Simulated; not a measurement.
# AlBH (doublet): correlated methods under varied settings at scale of all distances = 1.979

Aim: run AlBH (doublet) at one geometry under a spread of methods and options, and see what each costs and gives.

The runs use an electronic-structure code, Gaussian basis; the settings change from run to run.

16 further runs of the same task are left out: 1 for a known fault of the program, 12 that didn't finish, 3 set aside as unsound or not needed.

### Step 1. The geometry

The geometry derives from a PBE0/def2-TZVP stationary point (not a proven minimum). All distances are scaled together.

3 atoms, charge 0, spin multiplicity 2.

Atoms are counted from 1 here; the program's logs count them from 0.

No contacts short enough for the rule that draws bonds.

### Step 2. BCCD on ROHF/6-31G

Contents of in.yaml:

```yaml
crystal:
  periodic: [false, false, false]
  atoms:
    - {symbol: B, position_ang: [0.000000, -0.274683, 3.000010]}
    - {symbol: Al, position_ang: [0.000000, 0.191579, -1.083160]}
    - {symbol: H, position_ang: [0.000000, -2.182172, -3.182521]}
basis:
  gaussian: {orbitals: 6-31G}
magnetization: {spin_polarized: false, initial_magnetization: 1}
correlation: {method: bccd, electrons: outside_noble_gas}
accuracy: high
scf: {lower_state_search: full}
```

Run with:

```console
> dft run in.yaml --threads 1 --pin off --events-out ev --progress --plain --max-ram 2393MiB
```

Output (excerpt; [...] marks lines left out):

```text
Functional definition: HF
  name "HF"
  cite "Fock, Z. Phys. 61, 126 (1930) doi:10.1007/BF01340294"
  parent pbe
[...]
502 factors; integrals over basis functions are off by at most 3.7e-9 eV
[...]
mean field -7261.27691133 eV, -266.8470046210 hartree, gradient 4.5e-8 eV, S^2 0.750000; 24 other end points of the search recorded, 0 dependent functions left out
[...]
determinant -7261.27691133 eV, -266.8470046210 hartree, with singles and doubles -7264.56971758 eV, -266.9680130190 hartree
determinant -7261.19881540 eV, -266.8441346485 hartree, with singles and doubles -7264.51229234 eV, -266.9659026802 hartree
determinant -7261.18190958 eV, -266.8435133710 hartree, with singles and doubles -7264.48731122 eV, -266.9649846410 hartree
determinant -7260.33724487 eV, -266.8124725156 hartree, with singles and doubles -7263.97287219 eV, -266.9460793555 hartree
determinant -7259.80890353 eV, -266.7930563296 hartree, with singles and doubles -7264.29876917 eV, -266.9580558485 hartree
determinant -7261.27691133 eV, -266.8470046210 hartree, with singles and doubles -7264.56991360 eV, -266.9680202224 hartree
determinant -7261.19881540 eV, -266.8441346485 hartree, with singles and doubles -7264.51072568 eV, -266.9658451065 hartree
determinant -7261.18190958 eV, -266.8435133710 hartree, with singles and doubles -7264.48487021 eV, -266.9648949356 hartree
determinant -7259.80890353 eV, -266.7930563296 hartree, with singles and doubles -7264.54642268 eV, -266.9671569472 hartree
determinant -7260.68678435 eV, -266.8253178545 hartree, with singles and doubles -7264.57276581 eV, -266.9681250392 hartree
determinant -7260.68678435 eV, -266.8253178545 hartree, with singles and doubles -7264.57184647 eV, -266.9680912540 hartree
unrestricted determinant -7262.17752673 eV, -266.8801016265 hartree, S^2 1.5895
6 core orbitals not correlated: weight in the atoms' cores, before any rotation towards them, 1.000 or more for the frozen orbitals, at most 0.000 for the correlated occupied ones
reference -7261.27691133 eV, -266.8470046210 hartree; 4, 3 occupied and 14, 15 virtual orbitals, 502 factors
second order -1.81359989 eV of doubles, -0.00272018 eV of singles
cycle   1  -3.33311504 eV  change   -4.0e-2 eV  update   6.5e-2
[...]
cycle  73  -3.29159215 eV  change  -5.0e-11 eV  update  7.3e-10
Total energy: -7264.56850348 eV, -266.9679684015 hartree
```

Wall time 4.7 s (1 thread of Arm Neoverse V1, shared host).

From the report: correlation -3.2916 eV; largest double amplitude 0.26.

### Step 3. NEVPT2(3,3)/6-31G

in.yaml: that of step 2 with these lines changed.

```diff
@@ -9,4 +9,2 @@
 magnetization: {spin_polarized: false, initial_magnetization: 1}
-correlation: {method: bccd, electrons: outside_noble_gas}
-accuracy: high
-scf: {lower_state_search: full}
+correlation: {method: sc_nevpt2, electrons: valence, active_space: {window: {electrons: 3, orbitals: 3}, states: [{multiplicity: 2, weights: [1, 0.5, 1, 0.5]}, {multiplicity: 4, weights: [1]}]}}
```

Launched as before.

Output (excerpt; [...] marks lines left out):

```text
Functional definition: HF
  name "HF"
  cite "Fock, Z. Phys. 61, 126 (1930) doi:10.1007/BF01340294"
  parent pbe
[...]
491 factors; integrals over basis functions are off by at most 1.4e-7 eV
[...]
mean field -7261.27691132 eV, -266.8470046208 hartree, gradient 2.9e-6 eV, S^2 0.750000; 16 other end points of the search recorded, 0 dependent functions left out
reference -7261.27691132 eV, -266.8470046208 hartree; 10, 9 occupied and 14, 15 virtual orbitals, 491 factors
state -7261.65023364 eV, -266.8607239630 hartree
state -7261.57493324 eV, -266.8579567242 hartree
state -7259.51988985 eV, -266.7824352727 hartree
state -7257.02889128 eV, -266.6908927636 hartree
state -7261.65023364 eV, -266.8607239630 hartree; corrected -7263.02838545 eV, -266.9113701078 hartree
state -7261.57493324 eV, -266.8579567242 hartree; corrected -7262.97470665 eV, -266.9093974482 hartree
state -7259.51988985 eV, -266.7824352727 hartree; corrected -7262.78346406 eV, -266.9023694127 hartree
[...]
state -7261.54495975 eV, -266.8568552188 hartree
state -7261.54495975 eV, -266.8568552188 hartree; corrected -7262.96850072 eV, -266.9091693846 hartree
state -7261.65023364 eV, -266.8607239630 hartree; corrected -7263.02838545 eV, -266.9113701078 hartree
state -7261.57493324 eV, -266.8579567242 hartree; corrected -7262.97470665 eV, -266.9093974482 hartree
state -7259.51988985 eV, -266.7824352727 hartree; corrected -7262.78346406 eV, -266.9023694127 hartree
state -7257.02889128 eV, -266.6908927636 hartree; corrected -7262.57584830 eV, -266.8947396743 hartree
state -7261.68040009 eV, -266.8618325595 hartree; corrected -7263.03641895 eV, -266.9116653335 hartree
WARN: the results are in doubt because second-order terms overshoot by 7.3e-2 eV; their orbitals belong in the active space
WARN: the results are in doubt because another end's total lies 0.524 eV lower but overshoots; more orbitals belong in the active space
Total energy: -7262.90588648 eV, -266.9068683538 hartree
In doubt: second-order terms overshoot by 7.3e-2 eV; their orbitals belong in the active space
In doubt: another end's total lies 0.524 eV lower but overshoots; more orbitals belong in the active space
```

Wall time 1.6 s (1 thread of Arm Neoverse V1, shared host).

From the report: 5 determinants; active occupations (of the averaged states) 1.26, 1.12, 0.63. The program marks this result as in doubt; its last lines say why.

### Step 4. CASCI(7,7)/STO-3G

Contents of in.yaml:

```yaml
crystal:
  periodic: [false, false, false]
  atoms:
    - {symbol: B, position_ang: [0.000000, -0.274683, 3.000010]}
    - {symbol: Al, position_ang: [0.000000, 0.191579, -1.083160]}
    - {symbol: H, position_ang: [0.000000, -2.182172, -3.182521]}
basis:
  gaussian: {orbitals: STO-3G}
magnetization: {spin_polarized: false, initial_magnetization: 1}
correlation: {active_space: {window: {electrons: 7, orbitals: 7}, fixed_orbitals: true, states: [{multiplicity: 2, weights: [0.5, 1]}, {multiplicity: 4, weights: [1]}]}}
```

The command is unchanged.

Output:

```text
Functional definition: HF
  name "HF"
  cite "Fock, Z. Phys. 61, 126 (1930) doi:10.1007/BF01340294"
  parent pbe
  exchange = exact_x
  correlation = 0
218 factors; integrals over basis functions are off by at most 2.4e-8 eV
mean field evaluation 1: about -7166.4212 eV, gradient 7.7e0 eV
mean field evaluation 2: about -7166.4245 eV, gradient 7.7e0 eV
mean field evaluation 4: about -7166.9154 eV, gradient 5.3e0 eV
mean field evaluation 8: about -7167.2998 eV, gradient 5.0e0 eV
mean field evaluation 16: about -7167.9869 eV, gradient 3.3e-6 eV
mean field evaluation 32: about -7167.9869 eV, gradient 4.9e-5 eV
mean field evaluation 64: about -7167.9408 eV, gradient 2.9e-2 eV
mean field -7167.98691406 eV, -263.4186604556 hartree, gradient 3.4e-8 eV, S^2 0.750000; 10 other end points of the search recorded, 0 dependent functions left out
reference -7167.98691406 eV, -263.4186604556 hartree; 10, 9 occupied and 5, 6 virtual orbitals, 218 factors
state -7170.51002376 eV, -263.5113830271 hartree
state -7170.05714563 eV, -263.4947400628 hartree
state -7170.00873891 eV, -263.4929611483 hartree
Total energy: -7170.12835857 eV, -263.4973570899 hartree
```

Wall time 0.27 s (1 thread of Arm Neoverse V1, shared host).

From the report: 600 determinants; active occupations (of the averaged states) 2.00, 1.94, 1.08, 1.01, 0.81, 0.13, 0.03.

### Step 5. MP2 on UHF/def2-SVP

Contents of in.yaml:

```yaml
crystal:
  periodic: [false, false, false]
  atoms:
    - {symbol: B, position_ang: [0.000000, -0.274683, 3.000010]}
    - {symbol: Al, position_ang: [0.000000, 0.191579, -1.083160]}
    - {symbol: H, position_ang: [0.000000, -2.182172, -3.182521]}
basis:
  gaussian: {orbitals: def2-SVP}
magnetization: {spin_polarized: true, initial_magnetization: 1}
correlation: {method: mp2, electrons: valence}
scf: {lower_state_search: full}
output: {forces: true}
```

Same command.

Output (excerpt; [...] marks lines left out):

```text
Functional definition: HF
  name "HF"
  cite "Fock, Z. Phys. 61, 126 (1930) doi:10.1007/BF01340294"
  parent pbe
[...]
355 factors; integrals over basis functions are off by at most 3.8e-4 eV
[...]
mean field -7259.90444362 eV, -266.7965673632 hartree, gradient 8.1e-6 eV, S^2 1.599005; 26 other end points of the search recorded, 0 dependent functions left out
6 core orbitals not correlated: weight in the atoms' cores, before any rotation towards them, 1.000 or more for the frozen orbitals, at most 0.000 for the correlated occupied ones
reference -7259.90444362 eV, -266.7965673632 hartree; 4, 3 occupied and 27, 28 virtual orbitals, 355 factors
second order -1.86819837 eV of doubles, -0.00000000 eV of singles
[...]
Total energy: -7261.77264200 eV, -266.8652223872 hartree
Atom 0 at     0.000000    -0.274683     3.000010 Å, force     0.000000     0.009189    -0.073190 eV/Å
Atom 1 at     0.000000     0.191579    -1.083160 Å, force    -0.000000    -0.409842    -0.279721 eV/Å
Atom 2 at     0.000000    -2.182172    -3.182521 Å, force     0.000000     0.400653     0.352911 eV/Å
Dipole moment:     0.000000     0.235399     0.196148 e Å
```

It took 2.7 s on 1 thread of Arm Neoverse V1, shared host.

From the report: ⟨S²⟩ of the determinant 1.599 (pure doublet: 0.75). The determinant is far from a pure spin state, so its energy mixes those of several spin states (harmless only where they are near-degenerate, as at dissociation).

### Step 6. CCSDT(Q)/B on ROHF/STO-3G

Contents of in.yaml:

```yaml
crystal:
  periodic: [false, false, false]
  atoms:
    - {symbol: B, position_ang: [0.000000, -0.274683, 3.000010]}
    - {symbol: Al, position_ang: [0.000000, 0.191579, -1.083160]}
    - {symbol: H, position_ang: [0.000000, -2.182172, -3.182521]}
basis:
  gaussian: {orbitals: STO-3G}
magnetization: {spin_polarized: false, initial_magnetization: 1}
correlation: {method: ccsdt_q_b, electrons: valence}
```

Launched as before.

Output (excerpt; [...] marks lines left out):

```text
Functional definition: HF
  name "HF"
  cite "Fock, Z. Phys. 61, 126 (1930) doi:10.1007/BF01340294"
  parent pbe
[...]
218 factors; integrals over basis functions are off by at most 2.4e-8 eV
[...]
mean field -7167.98691406 eV, -263.4186604556 hartree, gradient 3.4e-8 eV, S^2 0.750000; 14 other end points of the search recorded, 0 dependent functions left out
[...]
determinant -7167.98691406 eV, -263.4186604556 hartree, with singles and doubles -7171.27681686 eV, -263.5395621536 hartree
determinant -7167.93804288 eV, -263.4168644731 hartree, with singles and doubles -7171.68928581 eV, -263.5547201081 hartree
determinant -7167.93392390 eV, -263.4167131032 hartree, with singles and doubles -7171.69458302 eV, -263.5549147767 hartree
determinant -7167.98691406 eV, -263.4186604556 hartree, with singles and doubles -7171.71900077 eV, -263.5558121126 hartree
[...]
determinant -7166.61176776 eV, -263.3681247614 hartree, with singles and doubles -7171.64148067 eV, -263.5529633015 hartree
determinant -7166.61176776 eV, -263.3681247614 hartree, with singles and doubles -7171.73304995 eV, -263.5563284105 hartree
unrestricted determinant -7169.70717505 eV, -263.4818788809 hartree, S^2 1.6638
6 core orbitals not correlated: weight in the atoms' cores, before any rotation towards them, 1.000 or more for the frozen orbitals, at most 0.000 for the correlated occupied ones
reference -7167.98691406 eV, -263.4186604556 hartree; 4, 3 occupied and 5, 6 virtual orbitals, 218 factors
second order -1.96965699 eV of doubles, -0.00002114 eV of singles
cycle   1  -2.14021055 eV  change   -6.5e-1 eV  update   1.6e-1
[...]
cycle 146  -3.73882978 eV  change    3.4e-8 eV  update   3.4e-7
perturbative correction 0.00760212 eV, 0.0002793726 hartree
WARN: these amplitudes may be one of several solutions (largest doubles amplitude 0.60, level shift 3.54 eV)
Total energy: -7171.71814172 eV, -263.5557805430 hartree
```

Wall time 3.7 s (1 thread of Arm Neoverse V1, shared host).

From the report: correlation -3.7312 eV; T1 0.206; largest double amplitude 0.60. The report flags that the cluster equations may have other roots.

### Step 7. CCSDT(Q)/B/STO-3G

in.yaml: that of step 6 with these lines changed.

```diff
@@ -9,2 +9,4 @@
 magnetization: {spin_polarized: false, initial_magnetization: 1}
-correlation: {method: ccsdt_q_b, electrons: valence}
+hamiltonian: {xc: {name: PBE}, pseudopotentials: {relativity: scalar}}
+correlation: {method: ccsdt_q_b, electrons: outside_noble_gas}
+accuracy: high
```

Same command.

Output (excerpt; [...] marks lines left out):

```text
Functional definition: PBE
  name "PBE"
  cite "Perdew, Burke & Ernzerhof, Phys. Rev. Lett. 77, 3865 (1996) doi:10.1103/PhysRevLett.77.3865"
  parent pbe
[...]
220 factors; integrals over basis functions are off by at most 7.3e-9 eV
[...]
mean field -7190.46196732 eV, -264.2446034289 hartree, gradient 8.8e-9 eV, S^2 0.750000; 12 other end points of the search recorded, 0 dependent functions left out
unrestricted determinant -7179.02498061 eV, -263.8243019194 hartree, S^2 1.6646
6 core orbitals not correlated: weight in the atoms' cores, before any rotation towards them, 1.000 or more for the frozen orbitals, at most 0.000 for the correlated occupied ones
reference -7176.15586679 eV, -263.7188639312 hartree; 4, 3 occupied and 5, 6 virtual orbitals, 220 factors
second order -2.68644669 eV of doubles, -1.13691695 eV of singles
cycle   1  -2.91815665 eV  change   -8.0e-1 eV  update   1.2e-1
[...]
cycle 155  -4.84075030 eV  change  -5.1e-11 eV  update  4.1e-10
perturbative correction 0.00487109 eV, 0.0001790093 hartree
WARN: these amplitudes may be one of several solutions (largest doubles amplitude 0.50, level shift 7.08 eV)
Total energy: -7180.99174600 eV, -263.8965792144 hartree
Relativity: scalar
```

Run time: 13 s. Hardware: 1 thread of Arm Neoverse V1, shared host.

From the report: correlation -4.8359 eV; T1 0.119; largest double amplitude 0.50. The orbitals are Kohn-Sham ones, so correlation energy and T1 don't compare with those on Hartree-Fock orbitals. The report flags that the cluster equations may have other roots.

### Step 8. All runs side by side

Where basis and cores are those of an earlier FCI/6-31G run (-7264.6380 eV), and the state is the same kind, the miss against it is given. † marks a result that the program doubts.

| level | correlated | functions | energy (eV) | from FCI (meV) | time |
| --- | --- | --- | --- | --- | --- |
| BCCD on ROHF/6-31G | outside noble gas | 24 | -7264.5685 | 69.5 | 4.7 s |
| NEVPT2(3,3)/6-31G (mean of several states) † | valence | 24 | -7262.9059 |  | 1.6 s |
| CASCI(7,7)/STO-3G (mean of several states) |  | 15 | -7170.1284 |  | 0.27 s |
| MP2 on UHF/def2-SVP | valence | 37 | -7261.7726 |  | 2.7 s |
| CCSDT(Q)/B on ROHF/STO-3G † | valence | 15 | -7171.7181 |  | 3.7 s |
| CCSDT(Q)/B/STO-3G (on PBE orbitals, relativity set) † | outside noble gas | 15 | -7180.9917 |  | 13 s |

### Step 9. Results

| quantity | value |
| --- | --- |
| runs | 6 |
| quickest | CASCI(7,7)/STO-3G (mean of several states), 0.27 s |
| slowest | CCSDT(Q)/B/STO-3G (on PBE orbitals, relativity set) †, 13 s |

What this shows: Total energies in different bases, with other cores or another treatment of relativity can't be set against each other. CCSDT(Q)/B/STO-3G (on PBE orbitals, relativity set) † took 48 times as long as CASCI(7,7)/STO-3G (mean of several states); the jobs differ in more than the method.
